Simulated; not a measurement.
System: chalcopyrite CdSnP2. Method: PBE (PAW).

Numerical settings: plane-wave cutoff 520 eV, 8×8×8 k mesh, Fermi–Dirac smearing 0.01 eV, scalar-relativistic PAW data made under PBE.

Cell (relaxed at this level):

```xyz
8
Lattice="-2.9894 2.9894 5.8607 2.9894 -2.9894 5.8607 2.9894 2.9894 -5.8607" Properties=species:S:1:pos:R:3 pbc="T T T"
Cd     0.0000     0.0000     0.0000
Cd     0.0000     2.9894     2.9303
Sn     0.0000     0.0000     5.8607
Sn     2.9894     0.0000     2.9303
P      1.4579     1.4947     7.3259
P      1.4947    -1.4579     4.3955
P      1.5315     1.4947     1.4652
P      1.4947     4.4473    -1.4652
```

Q: Predict the bulk modulus, band gap and pressure derivative B′ of the bulk modulus.

A: 
- bulk modulus = 57.1 GPa
- band gap = 0.25 eV
- pressure derivative B′ of the bulk modulus = 4.7

Measured, for comparison: band gap 1.17 eV (temperature not stated, no zero-point or thermal correction, direct or pseudo-direct at Γ; as tabulated in Ghosh et al. (2024), arXiv:2401.16805).

Note: the relaxation could not lower the start's symmetry, so the cell can be a saddle point above a distorted one; the bulk modulus comes from volumes at which shape and atoms were relaxed.

Spin–orbit coupling is not included.

Static lattice: no zero-point or thermal effects.

It cost roughly 28 core-minutes of CPU time.
